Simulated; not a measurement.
Q: TiSe₂ (CdI2 type, P-3m1) is relaxed with DFT-PBE with PAW potentials. What lattice parameters of the conventional cell result?

A: a = 3.542 Å, c = 6.698 Å.

Q: Give the free coordinates with the occupied sites.

A: In one choice of origin and axes:

```csv
atom,site,symmetry,x,y,z
Ti,1a,-3m.,0.0000,0.0000,0.0000
Se,2d,3m.,0.3333,0.6667,0.2310
```

Q: Is it a metal or does it have a gap at this level?

A: No gap at this level.

Measured, for comparison: a (Å) 3.536 [temperature not stated; as given in Torbjörn Björkman, The Journal of Chemical Physics (2014), arXiv:1406.2436] against 3.542; c (Å) 5.996 [temperature not stated; as given in Torbjörn Björkman, The Journal of Chemical Physics (2014), arXiv:1406.2436] against 6.698. The calculation is for a static lattice.

The cell was relaxed with PBE under the symmetry of its start. The run is not spin-polarised. A crystal of weakly bound layers computed without a dispersion correction: the cell and the soft elastic constants depend strongly on that. Scalar-relativistic: spin–orbit coupling is off unless named, which matters more the heavier the elements.

Potentials: the later of the program's two PAW sets.
